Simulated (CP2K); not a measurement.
# CS (carbon monosulfide) at revPBE-D3(BJ)/TZV2P-MOLOPT-PBE-GTH (core potential)

Aim: the vertical singlet–triplet gap of CS (carbon monosulfide) at revPBE-D3(BJ)/TZV2P-MOLOPT-PBE-GTH (core potential), from 2 runs. 

The results are computed with CP2K 2026.2.

**Measured values to compare with.**

NIST CCCBDB quotes, for the gas: dipole moment 1.98 D.

How close the calculation comes is told below.

### Step 1. The molecule

CS: 2 atoms, total charge 0, spin state singlet. As SMILES, `[C-]#[S+]`. The bond length is the measured one.

Bond lengths: C1–S2 1.535 Å.

### Step 2. The energy at revPBE-D3(BJ)/TZV2P-MOLOPT-PBE-GTH (core potential)

Contents of molecule.xyz:

```xyz
2

C      0.000000     0.000000     0.000000
S      0.000000     0.000000     1.534941
```

Contents of calc.inp:

```
&FORCE_EVAL
 METHOD QS
 &DFT
  BASIS_SET_FILE_NAME BASIS_MOLOPT_UZH
  POTENTIAL_FILE_NAME POTENTIAL_UZH
  # Quickstep
  &QS
   METHOD GPW
   EPS_DEFAULT 1.0E-10
  &END QS
  # plane-wave cutoff in Ry
  &MGRID
   CUTOFF 400
   REL_CUTOFF 50
   NGRIDS 4
  &END MGRID
  # no periodic images
  &POISSON
   PERIODIC NONE
   POISSON_SOLVER MULTIPOLE
  &END POISSON
  # self-consistent field
  &SCF
   SCF_GUESS ATOMIC
   EPS_SCF 1.0E-06
   MAX_SCF 80
   ADDED_MOS 5
   &DIAGONALIZATION
    ALGORITHM STANDARD
   &END DIAGONALIZATION
   &MIXING
    METHOD PULAY_MIXING
    ALPHA 0.4
    NBUFFER 8
   &END MIXING
  &END SCF
  &XC
   &XC_FUNCTIONAL
    &PBE
     PARAMETRIZATION REVPBE
    &END PBE
   &END XC_FUNCTIONAL
   &VDW_POTENTIAL
    POTENTIAL_TYPE PAIR_POTENTIAL
    &PAIR_POTENTIAL
     TYPE DFTD3(BJ)
     PARAMETER_FILE_NAME dftd3.dat
     REFERENCE_FUNCTIONAL revPBE
     R_CUTOFF 15
    &END PAIR_POTENTIAL
   &END VDW_POTENTIAL
  &END XC
  # extra output
  &PRINT
   &MOMENTS
    PERIODIC F
    REFERENCE COM
    MAX_MOMENT 1
   &END MOMENTS
   &MO ON
    ENERGIES T
    OCCUPATION_NUMBERS T
    NDIGITS 6
    &EACH
     QS_SCF 0
    &END EACH
    ADD_LAST NUMERIC
   &END MO
   &HIRSHFELD OFF
   &END HIRSHFELD
  &END PRINT
 &END DFT
 &SUBSYS
  &CELL
   ABC 7 7 8.5
   PERIODIC NONE
  &END CELL
  &TOPOLOGY
   COORD_FILE_NAME molecule.xyz
   COORD_FILE_FORMAT XYZ
   &CENTER_COORDINATES
   &END CENTER_COORDINATES
  &END TOPOLOGY
  &KIND C
   BASIS_SET TZV2P-MOLOPT-PBE-GTH-q4
   POTENTIAL GTH-PBE-q4
  &END KIND
  &KIND S
   BASIS_SET TZV2P-MOLOPT-PBE-GTH-q6
   POTENTIAL GTH-PBE-q6
  &END KIND
 &END SUBSYS
&END FORCE_EVAL

&GLOBAL
 PROJECT calc
 RUN_TYPE ENERGY
 PRINT_LEVEL MEDIUM
&END GLOBAL
```

Started as:

```bash
$ OMP_NUM_THREADS=1 cp2k.psmp calc.inp > calc.out
```

The log of the run:

```text
CP2K| version string:                                       CP2K version 2026.2
[...]
 GLOBAL| Method name                                                        CP2K
[...]
 GLOBAL| Run type                                                         ENERGY
[...]
 DFT| Spin restricted Kohn-Sham (RKS) calculation                            RKS
 DFT| Multiplicity                                                             1
[...]
 DFT| Charge                                                                   0
[...]
 FUNCTIONAL| PBE:
[...]
 QS| Method:                                                                 GPW
[...]
 QS| Density cutoff [a.u.]:                                                200.0
[...]
 QS| Relative density cutoff [a.u.]:                                        25.0
[...]
                             - Atoms:                                          2
[...]
                             - Spherical basis functions:                     58
[...]
 Number of electrons:                                                         10
[...]
     1 NoMix/Diag. 0.40E+00    0.4     0.71424918       -15.7013272046 -1.57E+01
[...]
    13 Pulay/Diag. 0.40E+00    0.5     0.00000067       -15.8213633115  3.86E-06
  *** SCF run converged in    13 steps ***
[...]
  Overlap energy of the core charge distribution:               0.00000063021940
  Self energy of the core charge distribution:                -37.50465200971566
  Core Hamiltonian energy:                                      9.15506760372641
  Hartree energy:                                              16.35460430524395
  Exchange-correlation energy:                                 -3.82396414776253
  Dispersion energy:                                           -0.00241969317286
  Total energy:                                               -15.82136331146128
[...]
                     Mulliken Population Analysis
 #  Atom  Element  Kind  Atomic population                           Net charge
       1     C        1          3.965416                              0.034584
       2     S        2          6.034584                             -0.034584
 # Total charge                             10.000000                 -0.000000
[...]
  Dipole moment [Debye]
    X=  0.3198224E-11 Y=  0.3196867E-11 Z=  0.2101261E+01  Total=      2.1012610
 ENERGY| Total FORCE_EVAL ( QS ) energy [hartree]            -15.821363311461276
[...]
```

It took 6.9 s on 1 thread of Arm Neoverse V2, shared host; peak memory 0.69 GiB.

### Step 3. The triplet

Contents of qs.inp:

```
&FORCE_EVAL
 METHOD Quickstep
 &DFT
  BASIS_SET_FILE_NAME BASIS_MOLOPT_UZH
  POTENTIAL_FILE_NAME POTENTIAL_UZH
  MULTIPLICITY 3
  SPIN_POLARIZED T
  # Quickstep
  &QS
   METHOD GPW
   EPS_DEFAULT 1.0E-10
  &END QS
  # real-space grids
  &MGRID
   CUTOFF 400
   REL_CUTOFF 50
   NGRIDS 4
  &END MGRID
  &POISSON
   PERIODIC NONE
   POISSON_SOLVER MULTIPOLE
  &END POISSON
  &SCF
   SCF_GUESS ATOMIC
   EPS_SCF 1.0E-06
   MAX_SCF 40
   &OT
    MINIMIZER DIIS
    PRECONDITIONER FULL_SINGLE_INVERSE
   &END OT
   &OUTER_SCF
    EPS_SCF 1.0E-06
    MAX_SCF 8
   &END OUTER_SCF
  &END SCF
  # functional
  &XC
   &XC_FUNCTIONAL
    &PBE
     PARAMETRIZATION REVPBE
    &END PBE
   &END XC_FUNCTIONAL
   &VDW_POTENTIAL
    POTENTIAL_TYPE PAIR_POTENTIAL
    &PAIR_POTENTIAL
     TYPE DFTD3(BJ)
     PARAMETER_FILE_NAME dftd3.dat
     REFERENCE_FUNCTIONAL revPBE
     R_CUTOFF 15
    &END PAIR_POTENTIAL
   &END VDW_POTENTIAL
  &END XC
  # extra output
  &PRINT
   &MOMENTS
    PERIODIC F
    REFERENCE COM
    MAX_MOMENT 1
   &END MOMENTS
   &MO_CUBES
    NLUMO 1
    NHOMO -1
    WRITE_CUBE F
   &END MO_CUBES
   &HIRSHFELD OFF
   &END HIRSHFELD
  &END PRINT
 &END DFT
 # structure
 &SUBSYS
  # vacuum box
  &CELL
   ABC 7 7 8.5
   PERIODIC NONE
  &END CELL
  &COORD
   SCALED T
   C    0.50000000   0.50000000   0.40970935
   S    0.50000000   0.50000000   0.59029065
  &END COORD
  &KIND C
   BASIS_SET TZV2P-MOLOPT-PBE-GTH-q4
   POTENTIAL GTH-PBE-q4
  &END KIND
  &KIND S
   BASIS_SET TZV2P-MOLOPT-PBE-GTH-q6
   POTENTIAL GTH-PBE-q6
  &END KIND
 &END SUBSYS
&END FORCE_EVAL

&GLOBAL
 PROJECT_NAME qs
 RUN_TYPE ENERGY
 PRINT_LEVEL MEDIUM
&END GLOBAL
```

Started as:

```bash
$ OMP_NUM_THREADS=1 cp2k.psmp -i qs.inp > qs.out 2>&1
```

The log of the run:

```text
CP2K| version string:                                       CP2K version 2026.2
[...]
 GLOBAL| Method name                                                        CP2K
[...]
 GLOBAL| Run type                                                         ENERGY
[...]
 DFT| Spin unrestricted (spin-polarized) Kohn-Sham calculation               UKS
 DFT| Multiplicity                                                             3
[...]
 DFT| Charge                                                                   0
[...]
 FUNCTIONAL| PBE:
[...]
 QS| Method:                                                                 GPW
[...]
 QS| Density cutoff [a.u.]:                                                200.0
[...]
 QS| Relative density cutoff [a.u.]:                                        25.0
[...]
                             - Atoms:                                          2
[...]
                             - Spherical basis functions:                     58
[...]
 Number of electrons:                                                          6
[...]
     1 OT DIIS     0.80E-01    0.7     0.10837144       -14.9865242951 -1.50E+01
[...]
    19 OT DIIS     0.80E-01    0.8     0.00000062       -15.7084713476 -6.48E-09
  *** SCF run converged in    19 steps ***
[...]
  Overlap energy of the core charge distribution:               0.00000063021877
  Self energy of the core charge distribution:                -37.50465200971566
  Core Hamiltonian energy:                                      9.36490908096148
  Hartree energy:                                              16.31534745981222
  Exchange-correlation energy:                                 -3.88165681568100
  Dispersion energy:                                           -0.00241969317134
  Total energy:                                               -15.70847134757553
[...]
                     Mulliken Population Analysis
 #  Atom  Element  Kind  Atomic population (alpha,beta) Net charge  Spin moment
       1     C        1         2.752767     1.125784     0.121450     1.626983
       2     S        2         3.247233     2.874216    -0.121450     0.373017
 # Total charge and spin        6.000000     4.000000     0.000000     2.000000
[...]
  Dipole moment [Debye]
    X= -0.7350097E-05 Y=  0.9361239E-05 Z=  0.5411098E-01  Total=      0.0541110
[...]
 HOMO - LUMO gap [eV] :    1.995494
 ENERGY| Total FORCE_EVAL ( QS ) energy [hartree]            -15.708471347575532
[...]
```

Wall time 1.8 min (1 thread of Arm Neoverse V2, shared host); peak memory 0.55 GiB.

### Step 4. Results

Level: revPBE-D3(BJ)/TZV2P-MOLOPT-PBE-GTH (core potential).

```
                                        quantity         value
                           singlet: total energy  -15.82136 Eh
                          singlet: dipole moment        2.10 D
                            singlet: HOMO energy      -7.18 eV
                            singlet: LUMO energy      -3.21 eV
                          singlet: HOMO–LUMO gap       3.96 eV
                      singlet: dispersion energy  -6.35 kJ/mol
                           triplet: total energy  -15.70847 Eh
                          triplet: dipole moment        0.05 D
     triplet: HOMO energy (highest over α and β)      -3.93 eV
                      triplet: dispersion energy  -6.35 kJ/mol
                                   triplet: ⟨S²⟩         2.026
vertical energy of the triplet above the singlet      3.072 eV
```

What this shows: At this shape the triplet lies 3.07 eV (71 kcal/mol) above the singlet. At revPBE-D3(BJ)/TZV2P-MOLOPT-PBE-GTH: Experiment gives 1.98 D for the dipole moment (NIST CCCBDB), so the computed value is 0.12 D (6 %) too high.
